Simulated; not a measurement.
**Property card for Yb**

Yb:
```cif
data_Yb
_chemical_formula_sum 'Yb1'
_space_group_name_H-M_alt 'P 1'
_space_group_IT_number 1
_cell_length_a 3.59901
_cell_length_b 3.59901
_cell_length_c 3.59901
_cell_angle_alpha 60.000
_cell_angle_beta 60.000
_cell_angle_gamma 60.000
loop_
_space_group_symop_operation_xyz
  'x, y, z'
loop_
_atom_site_label
_atom_site_type_symbol
_atom_site_fract_x
_atom_site_fract_y
_atom_site_fract_z
_atom_site_occupancy
Yb1 Yb 0.00000 0.00000 0.00000 1
```

Space group Fm-3m (No. 225), fcc (Cu type); conventional cell a = b = c = 5.090 Å, α = β = γ = 90.00°.

Method: DFT-PBE+D3(BJ) with PAW potentials. The cell and atoms are relaxed at this level. Other levels are named where they apply.

**Cell and energy**

- Volume per atom: 32.96 Å³
- Density: 8.72 g/cm³

**Electronic structure**

- Electronic character = metallic (no gap)
- Density of states at the Fermi level = 0.58 states/eV per atom (mean over ±0.08 eV)

**Magnetism**

* **Magnetic order**: non-magnetic (starting moments vanished)

**Mechanics**

- Bulk modulus (Birch–Murnaghan fit): 21.0 GPa
- Pressure derivative B′: 3.2
- Elastic constants (relaxed ions, GPa): C11 = 23.9, C12 = 18.5, C44 = 25.0
- Mechanical stability: stable (all eigenvalues of C positive)
- Hill bulk and shear moduli: 20.3 and 10.9 GPa
- Young's modulus: 27.8 GPa
- Poisson's ratio: 0.27
- Debye temperature from the elastic constants: 116 K

Measured values beside these (the calculation is for a static lattice, so differences also hold thermal and zero-point effects unless the basis says static lattice):

```tsv
quantity	measured	PBE+D3(BJ)	basis and source
B₀ (GPa)	16.3	21.0	temperature not stated; as given in doi:10.1007/BF02743909 (ytterbium under pressure), abstract
```

The cell was relaxed with PBE+D3(BJ) under the symmetry of its start. The workflow began spin-polarised and lost its moments. The volume lies over 15 % below that of the usual cell of this phase: another minimum, or an error of the functional. The 4f shell is in the valence. No Hubbard U is applied. The pairwise dispersion correction was not fitted to metals. As this level gives no gap, shear constants depend on the k-mesh and smearing (Fermi–Dirac, 0.1 eV here). Scalar-relativistic: spin–orbit coupling is off unless named, which matters more the heavier the elements.

Potentials: the later of the program's two PAW sets.
